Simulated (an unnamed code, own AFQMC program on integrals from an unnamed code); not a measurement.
# AlO (doublet): AFQMC on the coupled-cluster ladder, 6-31G

Aim: compute AlO (doublet) with auxiliary-field quantum Monte Carlo on the same integrals as coupled cluster, and set the energies side by side.

Program: unnamed code, Gaussian basis, and an in-house AFQMC program on its integrals; all values are calculated. Level of theory: 6-31G, frozen cores. These are calculated values, not measurements.

The runs, in order: Full CI; PBE (unrestricted); r2SCAN (unrestricted); PBE0 (unrestricted); B3LYP (unrestricted); CCSD(T) on UHF; wB97M-V (unrestricted); B2PLYP (unrestricted); Full CI; Full CI (quartet); CCSDT(Q) on UHF; CCSDTQ on UHF; CCSD(T) on UHF; CCSD(T) on UHF; PBE (unrestricted); r2SCAN (unrestricted); PBE0 (unrestricted); B3LYP (unrestricted); wB97M-V (unrestricted); B2PLYP (unrestricted); Phaseless AFQMC, CISD trial on UHF; Phaseless AFQMC, single-determinant trial on UHF; Free-projection AFQMC, CISD trial on UHF; Free-projection AFQMC, CISD trial on UHF.

1 further run of the same task is left out (it didn't finish). Runs told in other sessions of the task aren't counted.

**1. The system**

The geometry is a PBE0/def2-TZVP stationary point (not a proven minimum).

2 atoms, charge 0, spin multiplicity 2.

Atoms are counted from 1 here; the program's logs count them from 0.

Bond lengths: Al1–O2 1.620 Å.

**2. Full CI**

in.yaml

```yaml
crystal:
  periodic: [false, false, false]
  atoms:
    - {symbol: Al, position_ang: [0.000000, 0.000000, 0.000000]}
    - {symbol: O, position_ang: [0.000000, 0.000000, 1.620001]}
basis:
  gaussian: {orbitals: 6-31G}
magnetization: {spin_polarized: false, initial_magnetization: 1}
correlation: {method: fci, electrons: outside_noble_gas}
```

Command:

```bash
$ dft run in.yaml --threads 1 --pin off --events-out ev --progress --plain --max-ram 24576MiB --backend cuda --devices 0, --max-vram 18GiB
```

Standard output, cut to the lines that bear on the results:

```text
Functional definition: HF
  name "HF"
  cite "Fock, Z. Phys. 61, 126 (1930) doi:10.1007/BF01340294"
  parent pbe
[...]
392 factors; integrals over basis functions are off by at most 9.2e-8 eV
[...]
mean field -8617.50705053 eV, -316.6875429507 hartree, gradient 3.0e-6 eV, S^2 0.750000; 11 other end points of the search recorded, 0 dependent functions left out
[...]
determinant -8617.50705053 eV, -316.6875429507 hartree, with singles and doubles -8621.03213885 eV, -316.8170875574 hartree
determinant -8617.25517603 eV, -316.6782867338 hartree, with singles and doubles -8621.88873136 eV, -316.8485667513 hartree
6 core orbitals not correlated: weight in the atoms' cores, before any rotation towards them, 1.000 or more for the frozen orbitals, at most 0.000 for the correlated occupied ones
reference -8617.50705053 eV, -316.6875429507 hartree; 5, 4 occupied and 11, 12 virtual orbitals, 392 factors
state -8622.16507794 eV, -316.8587223008 hartree
6 core orbitals not correlated: weight in the atoms' cores, before any rotation towards them, 1.000 or more for the frozen orbitals, at most 0.000 for the correlated occupied ones
state -8622.16538877 eV, -316.8587337236 hartree
Total energy: -8622.16538877 eV, -316.8587337236 hartree
```

Wall time 8 s (1 × NVIDIA H100 80GB HBM3 with 1 thread of AMD EPYC 7R13 (Zen 3), shared host); peak host memory 0.78 GiB.

From the report: 1,989,600 determinants, symmetry A1.

**3. PBE (unrestricted)**

in.yaml

```yaml
crystal:
  periodic: [false, false, false]
  atoms:
    - {symbol: Al, position_ang: [0.000000, 0.000000, 0.000000]}
    - {symbol: O, position_ang: [0.000000, 0.000000, 1.620001]}
basis:
  gaussian: {orbitals: 6-31G}
magnetization: {spin_polarized: true, initial_magnetization: 1}
hamiltonian: {xc: {name: PBE}}
output: {orbitals: {seedname: orbitals}}
```

Command:

```bash
$ dft run in.yaml --threads 1 --pin off --events-out ev --progress --plain --max-ram 8192MiB --backend cpu
```

Standard output, cut to the lines that bear on the results:

```text
Functional definition: PBE
  name "PBE"
  cite "Perdew, Burke & Ernzerhof, Phys. Rev. Lett. 77, 3865 (1996) doi:10.1103/PhysRevLett.77.3865"
  parent pbe
[...]
214 factors; integrals over basis functions are off by at most 1.3e-4 eV
[...]
mean field -8635.58194853 eV, -317.3517832009 hartree, gradient 6.4e-7 eV, S^2 0.753285; 3 other end points of the search recorded, 0 dependent functions left out
reference -8635.58197951 eV, -317.3517843393 hartree; 11, 10 occupied and 11, 12 virtual orbitals, 214 factors
Total energy: -8635.58197951 eV, -317.3517843393 hartree
```

Wall time 0.67 s (1 thread of AMD EPYC 7R13 (Zen 3), shared host); peak memory 0.73 GiB.

From the report: ⟨S²⟩ of the determinant 0.753 (pure doublet: 0.75).

**4. r2SCAN (unrestricted)**

Edit in.yaml of step 3 so:

```diff
@@ -8,3 +8,2 @@
 magnetization: {spin_polarized: true, initial_magnetization: 1}
-hamiltonian: {xc: {name: PBE}}
-output: {orbitals: {seedname: orbitals}}
+hamiltonian: {xc: {name: r2SCAN}}
```

Same command.

Standard output, cut to the lines that bear on the results:

```text
Functional definition: r2SCAN
  name "r2SCAN"
  cite "Furness, Kaplan, Ning, Perdew & Sun, J. Phys. Chem. Lett. 11, 8208 (2020) doi:10.1021/acs.jpclett.0c02405"
  cite "Furness, Kaplan, Ning, Perdew & Sun, J. Phys. Chem. Lett. 11, 9248 (2020) doi:10.1021/acs.jpclett.0c03077"
  parent r2scan
[...]
214 factors; integrals over basis functions are off by at most 1.3e-4 eV
[...]
mean field -8639.48921253 eV, -317.4953725045 hartree, gradient 1.8e-5 eV, S^2 0.757297; 4 other end points of the search recorded, 0 dependent functions left out
reference -8639.48922686 eV, -317.4953730311 hartree; 11, 10 occupied and 11, 12 virtual orbitals, 214 factors
Total energy: -8639.48922686 eV, -317.4953730311 hartree
```

Wall time 1.5 s (1 thread of AMD EPYC 7R13 (Zen 3), shared host); peak memory 0.73 GiB.

From the report: ⟨S²⟩ of the determinant 0.757 (pure doublet: 0.75).

**5. PBE0 (unrestricted)**

Edit in.yaml of step 4 so:

```diff
@@ -8,2 +8,3 @@
 magnetization: {spin_polarized: true, initial_magnetization: 1}
-hamiltonian: {xc: {name: r2SCAN}}
+hamiltonian: {xc: {name: PBE0}}
+output: {orbitals: {seedname: orbitals}}
```

Same command.

Standard output, cut to the lines that bear on the results:

```text
Functional definition: PBE0
  name "PBE0"
  cite "Adamo & Barone, J. Chem. Phys. 110, 6158 (1999) doi:10.1063/1.478522"
  cite "Perdew, Burke & Ernzerhof, Phys. Rev. Lett. 77, 3865 (1996) doi:10.1103/PhysRevLett.77.3865"
  parent pbe
[...]
214 factors; integrals over basis functions are off by at most 1.3e-4 eV
[...]
mean field -8635.74409112 eV, -317.3577418310 hartree, gradient 4.5e-5 eV, S^2 0.758708; 1 other end points of the search recorded, 0 dependent functions left out
reference -8635.74411444 eV, -317.3577426882 hartree; 11, 10 occupied and 11, 12 virtual orbitals, 214 factors
Total energy: -8635.74411444 eV, -317.3577426882 hartree
```

It took 0.54 s on 1 thread of AMD EPYC 7R13 (Zen 3), shared host; peak memory 0.73 GiB.

From the report: ⟨S²⟩ of the determinant 0.759 (pure doublet: 0.75).

**6. B3LYP (unrestricted)**

Edit in.yaml of step 5 so:

```diff
@@ -8,3 +8,2 @@
 magnetization: {spin_polarized: true, initial_magnetization: 1}
-hamiltonian: {xc: {name: PBE0}}
-output: {orbitals: {seedname: orbitals}}
+hamiltonian: {xc: {name: B3LYP}}
```

The command is unchanged.

Standard output, cut to the lines that bear on the results:

```text
Functional definition: B3LYP
  name "B3LYP"
  cite "Stephens, Devlin, Chabalowski & Frisch, J. Phys. Chem. 98, 11623 (1994) doi:10.1021/j100096a001"
  cite "Becke, Phys. Rev. A 38, 3098 (1988) doi:10.1103/PhysRevA.38.3098"
  cite "Lee, Yang & Parr, Phys. Rev. B 37, 785 (1988) doi:10.1103/PhysRevB.37.785"
  cite "Vosko, Wilk & Nusair, Can. J. Phys. 58, 1200 (1980) doi:10.1139/p80-159"
[...]
214 factors; integrals over basis functions are off by at most 1.3e-4 eV
[...]
mean field -8641.71505403 eV, -317.5771706708 hartree, gradient 7.6e-6 eV, S^2 0.756637; 1 other end points of the search recorded, 0 dependent functions left out
reference -8641.71522778 eV, -317.5771770561 hartree; 11, 10 occupied and 11, 12 virtual orbitals, 214 factors
Total energy: -8641.71522778 eV, -317.5771770561 hartree
```

Run time: 0.57 s. Hardware: 1 thread of AMD EPYC 7R13 (Zen 3), shared host; peak memory 0.73 GiB.

From the report: ⟨S²⟩ of the determinant 0.757 (pure doublet: 0.75).

**7. CCSD(T) on UHF**

Edit in.yaml of step 6 so:

```diff
@@ -8,2 +8,2 @@
 magnetization: {spin_polarized: true, initial_magnetization: 1}
-hamiltonian: {xc: {name: B3LYP}}
+correlation: {method: ccsd_t, electrons: outside_noble_gas, hamiltonian_folder: ham}
```

Command:

```bash
$ dft run in.yaml --threads 1 --pin off --events-out ev --progress --plain --max-ram 24576MiB --backend cuda --devices 0, --max-vram 18GiB
```

Standard output, cut to the lines that bear on the results:

```text
Functional definition: HF
  name "HF"
  cite "Fock, Z. Phys. 61, 126 (1930) doi:10.1007/BF01340294"
  parent pbe
[...]
214 factors; integrals over basis functions are off by at most 1.3e-4 eV
[...]
mean field -8617.57951449 eV, -316.6902059524 hartree, gradient 9.5e-6 eV, S^2 0.903944; 17 other end points of the search recorded, 0 dependent functions left out
[...]
6 core orbitals not correlated: weight in the atoms' cores, before any rotation towards them, 1.000 or more for the frozen orbitals, at most 0.000 for the correlated occupied ones
reference -8617.40387555 eV, -316.6837513402 hartree; 5, 4 occupied and 11, 12 virtual orbitals, 214 factors
second order -3.54872449 eV of doubles, -0.00000000 eV of singles
cycle   1  -4.51649450 eV  change    1.8e-7 eV  update   1.9e-6
perturbative correction -0.13386186 eV, -0.0049193326 hartree
Total energy: -8622.05423190 eV, -316.8546487841 hartree
```

It took 4.4 s on 1 × NVIDIA H100 80GB HBM3 with 1 thread of AMD EPYC 7R13 (Zen 3), shared host; peak host memory 0.79 GiB.

From the report: ⟨S²⟩ of the determinant 0.786 (pure doublet: 0.75); correlation -4.6504 eV; T1 0.117; largest double amplitude 0.12.

This run also writes the integrals to the folder ham.

**8. wB97M-V (unrestricted)**

Edit in.yaml of step 7 so:

```diff
@@ -8,2 +8,3 @@
 magnetization: {spin_polarized: true, initial_magnetization: 1}
-correlation: {method: ccsd_t, electrons: outside_noble_gas, hamiltonian_folder: ham}
+hamiltonian: {xc: {name: wB97M-V}}
+output: {orbitals: {seedname: orbitals}}
```

Command:

```bash
$ dft run in.yaml --threads 1 --pin off --events-out ev --progress --plain --max-ram 8192MiB --backend cpu
```

Standard output, cut to the lines that bear on the results:

```text
Functional definition: wB97M-V
  name "wB97M-V"
  cite "Mardirossian & Head-Gordon, J. Chem. Phys. 144, 214110 (2016) doi:10.1063/1.4952647"
  cite "Becke, J. Chem. Phys. 107, 8554 (1997) doi:10.1063/1.475007"
  cite "Vydrov & Van Voorhis, J. Chem. Phys. 133, 244103 (2010) doi:10.1063/1.3521275"
  # Of w^i u^j: cxij and so on, Table III.
[...]
  gx(w, u) = 1 - cx + cx01*u + cx10*w
[...]
214 factors; integrals over basis functions are off by at most 1.3e-4 eV
108 factors; integrals over basis functions are off by at most 3.0e-6 eV
[...]
mean field -8640.12674392 eV, -317.5188013508 hartree, gradient 2.2e-5 eV, S^2 0.758444; 1 other end points of the search recorded, 0 dependent functions left out
reference -8640.12678031 eV, -317.5188026880 hartree; 11, 10 occupied and 11, 12 virtual orbitals, 214 factors
Total energy: -8640.12678031 eV, -317.5188026880 hartree
```

Run time: 2 s. Hardware: 1 thread of AMD EPYC 7R13 (Zen 3), shared host; peak memory 0.73 GiB.

From the report: ⟨S²⟩ of the determinant 0.758 (pure doublet: 0.75).

**9. B2PLYP (unrestricted)**

Edit in.yaml of step 8 so:

```diff
@@ -8,3 +8,3 @@
 magnetization: {spin_polarized: true, initial_magnetization: 1}
-hamiltonian: {xc: {name: wB97M-V}}
-output: {orbitals: {seedname: orbitals}}
+hamiltonian: {xc: {name: B2PLYP}}
+correlation: {electrons: outside_noble_gas}
```

Same command.

Standard output, cut to the lines that bear on the results:

```text
Functional definition: B2PLYP
  name "B2PLYP"
  cite "Grimme, J. Chem. Phys. 124, 034108 (2006) doi:10.1063/1.2148954"
  cite "Becke, Phys. Rev. A 38, 3098 (1988) doi:10.1103/PhysRevA.38.3098"
  cite "Lee, Yang & Parr, Phys. Rev. B 37, 785 (1988) doi:10.1103/PhysRevB.37.785"
[...]
214 factors; integrals over basis functions are off by at most 1.3e-4 eV
[...]
mean field -8634.02432956 eV, -317.2945417595 hartree, gradient 2.6e-6 eV, S^2 0.772805; 6 other end points of the search recorded, 0 dependent functions left out
6 core orbitals not correlated: weight in the atoms' cores, before any rotation towards them, 1.000 or more for the frozen orbitals, at most 0.000 for the correlated occupied ones
reference -8634.02443768 eV, -317.2945457326 hartree; 5, 4 occupied and 11, 12 virtual orbitals, 214 factors
second order -6.12177444 eV of doubles, -0.00000000 eV of singles
Total energy: -8635.67731677 eV, -317.3552879191 hartree
```

It took 1.2 s on 1 thread of AMD EPYC 7R13 (Zen 3), shared host; peak memory 0.73 GiB.

From the report: ⟨S²⟩ of the determinant 0.773 (pure doublet: 0.75).

**10. Full CI**

in.yaml

```yaml
hamiltonian:
  integrals:
    folder: ../ham
correlation: {method: fci}
```

Command:

```bash
$ dft run in.yaml --threads 1 --pin off --events-out ev --progress --plain --max-ram 24576MiB --backend cuda --devices 0, --max-vram 18GiB
```

Standard output:

```text
Functional definition: HF
  name "HF"
  cite "Fock, Z. Phys. 61, 126 (1930) doi:10.1007/BF01340294"
  parent pbe
  exchange = exact_x
  correlation = 0
reference -8617.40387555 eV, -316.6837513402 hartree; 5, 4 occupied and 11, 12 virtual orbitals, 214 factors
state -8622.16515309 eV, -316.8587250625 hartree
Total energy: -8622.16515309 eV, -316.8587250625 hartree
```

It took 3.3 s on 1 × NVIDIA H100 80GB HBM3 with 1 thread of AMD EPYC 7R13 (Zen 3), shared host; peak host memory 0.73 GiB.

From the report: 1,989,600 determinants.

**11. Full CI (quartet)**

in.yaml

```yaml
crystal:
  periodic: [false, false, false]
  atoms:
    - {symbol: Al, position_ang: [0.000000, 0.000000, 0.000000]}
    - {symbol: O, position_ang: [0.000000, 0.000000, 1.620001]}
basis:
  gaussian: {orbitals: 6-31G}
magnetization: {spin_polarized: false, initial_magnetization: 3}
correlation: {method: fci, electrons: outside_noble_gas}
```

Launched as before.

Standard output, cut to the lines that bear on the results:

```text
Functional definition: HF
  name "HF"
  cite "Fock, Z. Phys. 61, 126 (1930) doi:10.1007/BF01340294"
  parent pbe
[...]
392 factors; integrals over basis functions are off by at most 9.2e-8 eV
[...]
mean field -8615.26347189 eV, -316.6050929567 hartree, gradient 1.7e-6 eV, S^2 3.750000; 17 other end points of the search recorded, 0 dependent functions left out
[...]
determinant -8614.95914654 eV, -316.5939092064 hartree, with singles and doubles -8617.82813794 eV, -316.6993426957 hartree
6 core orbitals not correlated: weight in the atoms' cores, before any rotation towards them, 1.000 or more for the frozen orbitals, at most 0.000 for the correlated occupied ones
reference -8615.26347189 eV, -316.6050929567 hartree; 6, 3 occupied and 10, 13 virtual orbitals, 392 factors
state -8618.47993403 eV, -316.7232957602 hartree
Total energy: -8618.47993403 eV, -316.7232957602 hartree
```

Wall time 7 s (1 × NVIDIA H100 80GB HBM3 with 1 thread of AMD EPYC 7R13 (Zen 3), shared host); peak host memory 0.79 GiB.

From the report: 1,120,064 determinants, symmetry A1.

**12. CCSDT(Q) on UHF**

in.yaml

```yaml
crystal:
  periodic: [false, false, false]
  atoms:
    - {symbol: Al, position_ang: [0.000000, 0.000000, 0.000000]}
    - {symbol: O, position_ang: [0.000000, 0.000000, 1.620001]}
basis:
  gaussian: {orbitals: 6-31G}
magnetization: {spin_polarized: true, initial_magnetization: 1}
correlation: {method: ccsdt_q, electrons: outside_noble_gas}
```

The command is unchanged.

Standard output, cut to the lines that bear on the results:

```text
Functional definition: HF
  name "HF"
  cite "Fock, Z. Phys. 61, 126 (1930) doi:10.1007/BF01340294"
  parent pbe
[...]
392 factors; integrals over basis functions are off by at most 9.2e-8 eV
[...]
mean field -8617.57976214 eV, -316.6902150533 hartree, gradient 2.8e-6 eV, S^2 0.903950; 17 other end points of the search recorded, 0 dependent functions left out
[...]
reference -8617.40413636 eV, -316.6837609250 hartree; 5, 4 occupied and 11, 12 virtual orbitals, 392 factors
second order -3.54876746 eV of doubles, -0.00000000 eV of singles
cycle   1  -3.65299441 eV  change   -1.0e-1 eV  update   1.3e-1
[...]
cycle  25  -4.73551422 eV  change   -1.4e-7 eV  update   1.2e-7
perturbative correction -0.06213975 eV, -0.0022835938 hartree
Total energy: -8622.20179034 eV, -316.8600714566 hartree
```

Run time: 10 s. Hardware: 1 × NVIDIA H100 80GB HBM3 with 1 thread of AMD EPYC 7R13 (Zen 3), shared host; peak host memory 0.81 GiB.

From the report: ⟨S²⟩ of the determinant 0.786 (pure doublet: 0.75); correlation -4.7977 eV; T1 0.127; largest double amplitude 0.15.

**13. CCSDTQ on UHF**

Edit in.yaml of step 12 so:

```diff
@@ -8,2 +8,2 @@
 magnetization: {spin_polarized: true, initial_magnetization: 1}
-correlation: {method: ccsdt_q, electrons: outside_noble_gas}
+correlation: {method: ccsdtq, electrons: outside_noble_gas}
```

Same command.

Standard output, cut to the lines that bear on the results:

```text
Functional definition: HF
  name "HF"
  cite "Fock, Z. Phys. 61, 126 (1930) doi:10.1007/BF01340294"
  parent pbe
[...]
392 factors; integrals over basis functions are off by at most 9.2e-8 eV
[...]
mean field -8617.57976214 eV, -316.6902150533 hartree, gradient 2.8e-6 eV, S^2 0.903950; 17 other end points of the search recorded, 0 dependent functions left out
[...]
6 core orbitals not correlated: weight in the atoms' cores, before any rotation towards them, 1.000 or more for the frozen orbitals, at most 0.000 for the correlated occupied ones
reference -8617.40413636 eV, -316.6837609250 hartree; 5, 4 occupied and 11, 12 virtual orbitals, 392 factors
second order -3.54876746 eV of doubles, -0.00000000 eV of singles
cycle   1  -3.65299600 eV  change   -1.0e-1 eV  update   1.3e-1
[...]
cycle  27  -4.76382355 eV  change    1.6e-7 eV  update   2.7e-7
Total energy: -8622.16795991 eV, -316.8588282114 hartree
```

Wall time 25 s (1 × NVIDIA H100 80GB HBM3 with 1 thread of AMD EPYC 7R13 (Zen 3), shared host); peak host memory 0.85 GiB.

From the report: ⟨S²⟩ of the determinant 0.786 (pure doublet: 0.75); correlation -4.7638 eV; T1 0.128; largest double amplitude 0.15.

**14. CCSD(T) on UHF**

in.yaml

```yaml
crystal:
  periodic: [false, false, false]
  atoms:
    - {symbol: Al, position_ang: [0.000000, 0.000000, 0.000000]}
    - {symbol: O, position_ang: [0.000000, 0.000000, 1.620001]}
basis:
  gaussian: {orbitals: def2-TZVPP}
magnetization: {spin_polarized: true, initial_magnetization: 1}
correlation: {method: ccsd_t, electrons: outside_noble_gas}
```

Launched as before.

Standard output, cut to the lines that bear on the results:

```text
Functional definition: HF
  name "HF"
  cite "Fock, Z. Phys. 61, 126 (1930) doi:10.1007/BF01340294"
  parent pbe
[...]
462 factors; integrals over basis functions are off by at most 1.2e-3 eV
[...]
mean field -8620.28304250 eV, -316.7895587742 hartree, gradient 2.6e-6 eV, S^2 0.926542; 20 other end points of the search recorded, 0 dependent functions left out
[...]
6 core orbitals not correlated: weight in the atoms' cores, before any rotation towards them, 1.000 or more for the frozen orbitals, at most 0.000 for the correlated occupied ones
reference -8619.96300251 eV, -316.7777975215 hartree; 5, 4 occupied and 62, 63 virtual orbitals, 462 factors
second order -7.12084164 eV of doubles, -0.00000000 eV of singles
cycle   1  -7.95092082 eV  change   -4.0e-7 eV  update   2.4e-6
perturbative correction -0.36863451 eV, -0.0135470684 hartree
Total energy: -8628.28255784 eV, -317.0835355406 hartree
```

Run time: 9.5 s. Hardware: 1 × NVIDIA H100 80GB HBM3 with 1 thread of AMD EPYC 7R13 (Zen 3), shared host; peak host memory 0.81 GiB.

From the report: ⟨S²⟩ of the determinant 0.808 (pure doublet: 0.75); correlation -8.3196 eV; T1 0.102; largest double amplitude 0.08.

**15. CCSD(T) on UHF**

Edit in.yaml of step 14 so:

```diff
@@ -6,3 +6,3 @@
 basis:
-  gaussian: {orbitals: def2-TZVPP}
+  gaussian: {orbitals: "def2-QZVPP.json"}
 magnetization: {spin_polarized: true, initial_magnetization: 1}
```

Launched as before.

Standard output, cut to the lines that bear on the results:

```text
Functional definition: HF
  name "HF"
  cite "Fock, Z. Phys. 61, 126 (1930) doi:10.1007/BF01340294"
  parent pbe
[...]
774 factors; integrals over basis functions are off by at most 7.6e-4 eV
[...]
mean field -8620.56624088 eV, -316.7999661228 hartree, gradient 1.5e-6 eV, S^2 0.933738; 21 other end points of the search recorded, 0 dependent functions left out
[...]
6 core orbitals not correlated: weight in the atoms' cores, before any rotation towards them, 1.000 or more for the frozen orbitals, at most 0.000 for the correlated occupied ones
reference -8620.25241058 eV, -316.7884330720 hartree; 5, 4 occupied and 116, 117 virtual orbitals, 774 factors
second order -7.72389570 eV of doubles, -0.00000000 eV of singles
cycle   1  -8.47916901 eV  change   -5.0e-7 eV  update   6.3e-6
perturbative correction -0.41948464 eV, -0.0154157760 hartree
Total energy: -8629.15106423 eV, -317.1154525616 hartree
```

Wall time 14 s (1 × NVIDIA H100 80GB HBM3 with 1 thread of AMD EPYC 7R13 (Zen 3), shared host); peak host memory 0.85 GiB.

From the report: ⟨S²⟩ of the determinant 0.809 (pure doublet: 0.75); correlation -8.8987 eV; T1 0.104; largest double amplitude 0.06.

**16. PBE (unrestricted)**

in.yaml

```yaml
crystal:
  periodic: [false, false, false]
  atoms:
    - {symbol: Al, position_ang: [0.000000, 0.000000, 0.000000]}
    - {symbol: O, position_ang: [0.000000, 0.000000, 1.620001]}
basis:
  gaussian: {orbitals: def2-TZVP}
magnetization: {spin_polarized: true, initial_magnetization: 1}
hamiltonian: {xc: {name: PBE}}
output: {orbitals: {seedname: orbitals}}
```

Command:

```bash
$ dft run in.yaml --threads 1 --pin off --events-out ev --progress --plain --max-ram 8192MiB --backend cpu
```

Standard output, cut to the lines that bear on the results:

```text
Functional definition: PBE
  name "PBE"
  cite "Perdew, Burke & Ernzerhof, Phys. Rev. Lett. 77, 3865 (1996) doi:10.1103/PhysRevLett.77.3865"
  parent pbe
[...]
410 factors; their error is unknown
[...]
mean field -8638.15279157 eV, -317.4462599398 hartree, gradient 7.0e-5 eV, S^2 0.754548; 5 other end points of the search recorded, 0 dependent functions left out
reference -8638.15281967 eV, -317.4462609724 hartree; 11, 10 occupied and 57, 58 virtual orbitals, 410 factors
Total energy: -8638.15281967 eV, -317.4462609724 hartree
```

It took 1.7 s on 1 thread of AMD EPYC 7R13 (Zen 3), shared host; peak memory 0.73 GiB.

From the report: ⟨S²⟩ of the determinant 0.755 (pure doublet: 0.75).

[end of part 1 of 2]
